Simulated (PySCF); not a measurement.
**B3LYP/def2-TZVP run of CH4S (methanethiol)**

What is the vertical ionisation energy of CH4S (methanethiol) at B3LYP/def2-TZVP? The job is set up through a Python script.

Program for the calculation: PySCF 2.14.0.

**Experimental background.**

NIST CCCBDB quotes, for the gas: vertical ionisation energy 9.44 eV; dipole moment 1.52 D.

How close the calculation comes is told below.

### Step 1. The system as given

CH4S has 6 atoms, charge 0, and is taken as a singlet. As SMILES, `CS`. The coordinates come from a PBE0-D4/def2-TZVP relaxation.

Bond lengths: C1–S2 1.806 Å, C1–H3 1.089 Å, C1–H4 1.090 Å, C1–H5 1.089 Å, S2–H6 1.342 Å. Angles: C1–S2–H6 97.1°, S2–C1–H3 111.5°, S2–C1–H4 106.2°, S2–C1–H5 111.5°, H3–C1–H4 108.6°, H3–C1–H5 110.3°, H4–C1–H5 108.6°.

### Step 2. A single-point energy at B3LYP/def2-TZVP

The input, calc.py:

```python
from pyscf import gto, dft

mol = gto.Mole()
mol.atom = '''
C       -0.144730      -0.282510      -0.375110
S        0.565000       0.041950       1.253720
H       -1.183620       0.040360      -0.430010
H       -0.109440      -1.363350      -0.511920
H        0.439040       0.186520      -1.166170
H        0.433740       1.377050       1.229490
'''
mol.verbose = 3
mol.basis = 'def2-tzvp'
mol.spin = 0
mol.max_memory = 1860
mol.charge = 0
mol.build()

calc0 = dft.RKS(mol, xc='b3lyp')
calc0.grids.level = 4
calc0.conv_tol = 1e-10
calc0.kernel()
if not calc0.converged:
    calc0 = calc0.newton().run(calc0.mo_coeff, calc0.mo_occ)

energy = calc0.e_tot
print(f'total energy: {energy:.8f} hartree')
```

On the command line:

```
$ OMP_NUM_THREADS=1 python calc.py
```

The log of the run:

```text
converged SCF energy = -438.750480577303
total energy: -438.75048058 hartree
```

Run time: 7.2 s. Hardware: 1 thread of Arm Neoverse V2, shared host; peak memory 0.44 GiB.

### Step 3. The doublet cation at the same level

The input, calc.py:

```python
from pyscf import gto, dft

molecule = gto.Mole()
molecule.atom = '''
C   -0.144730  -0.282510  -0.375110
S    0.565000   0.041950   1.253720
H   -1.183620   0.040360  -0.430010
H   -0.109440  -1.363350  -0.511920
H    0.439040   0.186520  -1.166170
H    0.433740   1.377050   1.229490
'''
molecule.charge = 1
molecule.verbose = 3
molecule.spin = 1
molecule.max_memory = 1860
molecule.basis = 'def2-tzvp'
molecule.build()

calc0 = dft.UKS(molecule)
calc0.xc = 'b3lyp'
calc0.conv_tol = 1e-10
calc0.grids.level = 4
calc0.kernel()
if not calc0.converged:
    calc0 = calc0.newton().run(calc0.mo_coeff, calc0.mo_occ)

e_final = calc0.e_tot
print('E(%s) = %.9f' % ('B3LYP', e_final))
```

On the command line:

```
$ OMP_NUM_THREADS=1 python calc.py
```

The log of the run:

```text
WARN: HOMO -0.276362668163966 >= LUMO -0.276362668163962

converged SCF energy = -438.405932959982  <S^2> = 0.75460095  2S+1 = 2.0045957
E(B3LYP) = -438.405932960
```

It took 14 s on 1 thread of Arm Neoverse V2, shared host; peak memory 0.45 GiB.

### Step 4. Results

Level: B3LYP/def2-TZVP.

| quantity | value |
| --- | --- |
| singlet CH4S: total energy | -438.75048 Eh |
| singlet CH4S: dipole moment | 1.55 D |
| singlet CH4S: HOMO energy | -6.53 eV |
| singlet CH4S: LUMO energy | 0.22 eV |
| singlet CH4S: HOMO–LUMO gap | 6.75 eV |
| doublet cation: total energy | -438.40593 Eh |
| doublet cation: HOMO energy (highest over α and β) | -15.85 eV |
| doublet cation: LUMO energy (lowest over α and β) | -12.20 eV |
| doublet cation: ⟨S²⟩ | 0.755 |
| vertical ionisation energy (to the doublet cation) | 9.376 eV |

What this shows: Removing an electron at fixed nuclei costs 9.38 eV (216 kcal/mol). −ε(HOMO) before ionisation, 6.53 eV, is 2.84 eV below this ionisation energy. The measured vertical value is 9.44 eV (NIST CCCBDB): this level is 0.06 eV (0.7 %) too low. At B3LYP/def2-TZVP: Experiment gives 1.52 D for the dipole moment (NIST CCCBDB), so the computed value is 0.03 D (1.9 %) too high.
